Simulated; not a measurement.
We consider bcc Cs, described by PBEsol (PAW).

Run with plane-wave cutoff 520 eV, 14×14×14 k mesh, Fermi–Dirac smearing 0.05 eV, scalar-relativistic PAW data made under PBE.

Pressure at four volumes; x = ln(V/108.650 Å³). One pressure is withheld.

```
V (Å³/atom)        x  P (GPa)
-----------  -------  -------
102.131      -0.0619    0.140
108.650       0.0000    0.000
112.996       0.0392   -0.076
115.169       0.0583        ?
```

Pass a parabola P(x) through the three rows shown, estimate the bulk modulus and its pressure derivative near zero pressure, and predict the withheld pressure.

Slopes between the rows: (0.000 − (0.140))/(0.0000 − (-0.0619)) = -2.26 and (-0.076 − (0.000))/(0.0392 − (0.0000)) = -1.94 GPa. Their difference over the span 0.1011 is c = 0.32/0.1011 = 3.2 GPa, so P(x) = 0.140 + (-2.26)(x − (-0.0619)) + 3.2 (x − (-0.0619))(x − (0.0000)). At the middle row B = −dP/dx = −[-2.26 + 3.2 × 0.0619] = 2.1 GPa, and B′ = dB/dP = 2c/B = 3.0. At x = 0.0583 the parabola gives -0.109 GPa; the run gives -0.109 GPa. The Birch–Murnaghan fit to the energies at all volumes has B0 = 2.1 GPa and B′ = 3.2.

Measured, for comparison: bulk modulus 2.1 GPa (corrected for temperature and zero-point phonon effects, sources range from 2.1 to 2.3; as tabulated in Levämäki et al. (2014), arXiv:1402.3671). To the two digits shown, the computed bulk modulus matches the lower end of the measured range.

Spin–orbit coupling is not included.

The program is a quantum-chemistry and plane-wave code.
